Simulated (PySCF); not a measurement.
# NH3 (SMILES N) at wB97X/def2-TZVPPD

Aim: the energy change on altering one bond length of NH3 at wB97X/def2-TZVPPD, from 2 runs. 

The results are computed with PySCF 2.14.0.

3 further runs of the same task are left out: 3 set aside as unsound or not needed.

**The experiment to reproduce.**

From NIST CCCBDB, for the gas: dipole moment 1.47 D.

How close the calculation comes is told below.

**1. The molecule**

The species is NH3 (4 atoms), meant as a singlet with charge 0. SMILES: `N`. Geometry: relaxed at PBE0-D4/def2-TZVP.

Bond lengths: N1–H2 1.013 Å, N1–H3 1.013 Å, N1–H4 1.013 Å. Angles: H2–N1–H3 107.1°, H2–N1–H4 107.1°, H3–N1–H4 107.1°.

**2. The energy at wB97X/def2-TZVPPD**

calc.py reads:

```python
from pyscf import gto, dft

mol = gto.M(
    atom=[
    ('N', (-0.069910, 0.249470, 0.110930)),
    ('H', (0.490470, -0.301820, 0.749180)),
    ('H', (-0.887480, -0.301940, -0.118910)),
    ('H', (0.466920, 0.354280, -0.741200)),
],
    verbose=3,
    max_memory=1860,
    basis='def2-tzvppd',
)

ks = dft.RKS(mol, xc='wb97x')
ks.grids.level = 5
ks.conv_tol = 1e-10
ks.kernel()
if not ks.converged:
    ks = ks.newton().run(ks.mo_coeff, ks.mo_occ)

e_tot = ks.e_tot
print(f'total energy: {e_tot:.8f} hartree')
```

The run is started by

```bash
OMP_NUM_THREADS=1 python calc.py
```

Standard output:

```text
converged SCF energy = -56.5687809101593
total energy: -56.56878091 hartree
```

Run time: 6.6 s. Hardware: 1 thread of Arm Neoverse V2, shared host; peak memory 0.41 GiB.

**3. The distorted shape at the same level**

job.py reads:

```python
from pyscf import gto, dft

system = gto.M(
    atom='''
N     -0.639387     0.372389     1.014845
H      0.419578    -0.669398     2.220963
H     -2.184370    -0.669624     0.580511
H      0.882351     0.669492    -1.400665
''',
    charge=0,
    unit='bohr',
    spin=0,
    verbose=3,
    basis='def2-tzvppd',
    max_memory=1860,
)

mf = dft.RKS(system)
mf.xc = 'wb97x'
mf.grids.level = 5
mf.conv_tol = 1e-10
mf.kernel()
if not mf.converged:
    mf = mf.newton().run(mf.mo_coeff, mf.mo_occ)

e_final = mf.e_tot
print('Final energy', e_final)
```

The run is started by

```bash
OMP_NUM_THREADS=1 python job.py
```

Standard output:

```text
converged SCF energy = -56.4804410106023
Final energy -56.48044101060232
```

Wall time 7.2 s (1 thread of Arm Neoverse V2, shared host); peak memory 0.41 GiB.

**4. Results**

At wB97X/def2-TZVPPD:

| quantity | value |
| --- | --- |
| first shape: total energy | -56.56878 Eh |
| first shape: dipole moment | 1.55 D |
| first shape: HOMO energy | -10.27 eV |
| first shape: LUMO energy | 2.17 eV |
| first shape: HOMO–LUMO gap | 12.44 eV |
| distorted shape: total energy | -56.48044 Eh |
| distorted shape: dipole moment | 1.46 D |
| distorted shape: HOMO energy | -10.22 eV |
| distorted shape: LUMO energy | 0.94 eV |
| distorted shape: HOMO–LUMO gap | 11.15 eV |
| energy change with the N1–H4 bond stretched from 1.013 to 1.519 Å | 2.404 eV |

In words: With the N1–H4 bond stretched from 1.013 to 1.519 Å the energy rises by 2.40 eV (55 kcal/mol). The first shape isn't relaxed at this level, so the change isn't measured from a minimum. The measured dipole moment is 1.47 D (NIST CCCBDB); the computed value is 0.08 D (6 %) too high. Mulliken charges (distorted shape) run from -0.37 on N1 to +0.15 on H4; in a basis this large or diffuse they mean little.
